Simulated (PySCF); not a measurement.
ClNa, charge -1, doublet, at the geometry of the source list (a state made from the parent by changing its charge; the spin is typed, not shown lowest) (in this run its highest filled SCF level lies above zero, so its values depend strongly on the basis, on diffuse functions most of all); PySCF with SVWN5/6-31G**.

Input for PySCF:
```python
from pyscf import gto, scf, dft

mol = gto.M(
    atom='''
Na   -0.689200   -0.608700   -0.647300
Cl    0.689200    0.608700    0.647300
''',
    basis='6-31g**',
    charge=-1,
    spin=1,
    verbose=4,
)

mf = dft.UKS(mol)
mf.xc = 'lda,vwn'
mf.kernel()
```

Output, abridged:

```
PySCF version 2.14.0

[INPUT] verbose = 4
[INPUT] num. atoms = 2
[INPUT] num. electrons = 29
[INPUT] charge = -1
[INPUT] spin (= nelec alpha-beta = 2S) = 1
[INPUT] symmetry False subgroup None
[INPUT] Mole.unit = angstrom
[INPUT] Symbol           X                Y                Z      unit          X                Y                Z       unit  Magmom
[INPUT]  1 Na    -0.689200000000  -0.608700000000  -0.647300000000 AA   -1.302399245050  -1.150276292023  -1.223219720431 Bohr   0.0
[INPUT]  2 Cl     0.689200000000   0.608700000000   0.647300000000 AA    1.302399245050   1.150276292023   1.223219720431 Bohr   0.0

nuclear repulsion = 43.9998985369075
number of shells = 16
number of NR pGTOs = 102
number of NR cGTOs = 36
basis = 6-31g**
ecp = {}

******** <class 'pyscf.dft.uks.UKS'> ********
method = UKS
initial guess = minao
damping factor = 0
level_shift factor = 0
DIIS = <class 'pyscf.scf.diis.CDIIS'>
diis_start_cycle = 1
diis_space = 8
diis_damp = 0
SCF conv_tol = 1e-09
SCF conv_tol_grad = None
SCF max_cycles = 50
direct_scf = True
direct_scf_tol = 1e-13
number electrons alpha = 15  beta = 14
XC library pyscf.dft.libxc version 7.1.2
    S. Lehtola, C. Steigemann, M. J. T. Oliveira, and M. A. L. Marques,  SoftwareX 7, 1–5 (2018)
XC functionals = lda,vwn
    P. A. M. Dirac,  Math. Proc. Cambridge Philos. Soc. 26, 376 (1930)
    F. Bloch,  Z. Phys. 57, 545 (1929)
    S. H. Vosko, L. Wilk, and M. Nusair,  Can. J. Phys. 58, 1200 (1980)
radial grids:
    Treutler-Ahlrichs [JCP 102, 346 (1995); DOI:10.1063/1.469408] (M4) radial grids

becke partition: Becke, JCP 88, 2547 (1988); DOI:10.1063/1.454033
pruning grids: <function nwchem_prune>
grids dens level: 3
symmetrized grids: False
atomic radii adjust function: <function treutler_atomic_radii_adjust>
small_rho_cutoff = 0
Set gradient conv threshold to 3.16228e-05
tot grids = 36984
init E= -620.11754095865

cycle= 1 E= -620.140138829806  delta_E= -0.0226  |g|= 0.287  |ddm|= 0.759
cycle= 2 E= -619.497182424049  delta_E= 0.643  |g|= 0.95  |ddm|= 1.81
cycle= 3 E= -620.211191483026  delta_E= -0.714  |g|= 0.05  |ddm|= 1.28
cycle= 4 E= -620.2125041788  delta_E= -0.00131  |g|= 0.0244  |ddm|= 0.169
cycle= 5 E= -620.212934575133  delta_E= -0.00043  |g|= 0.00458  |ddm|= 0.0447
cycle= 6 E= -620.212956421603  delta_E= -2.18e-05  |g|= 0.000252  |ddm|= 0.0107
cycle= 7 E= -620.212956498544  delta_E= -7.69e-08  |g|= 3.34e-05  |ddm|= 0.00108
cycle= 8 E= -620.21295650005  delta_E= -1.51e-09  |g|= 5e-06  |ddm|= 0.000175
cycle= 9 E= -620.212956500084  delta_E= -3.38e-11  |g|= 5.28e-07  |ddm|= 1.95e-05
Extra cycle  E= -620.212956500084  delta_E= -3.41e-13  |g|= 4.16e-07  |ddm|= 2.02e-06
converged SCF energy = -620.212956500084  <S^2> = 0.75031008  2S+1 = 2.0003101
```
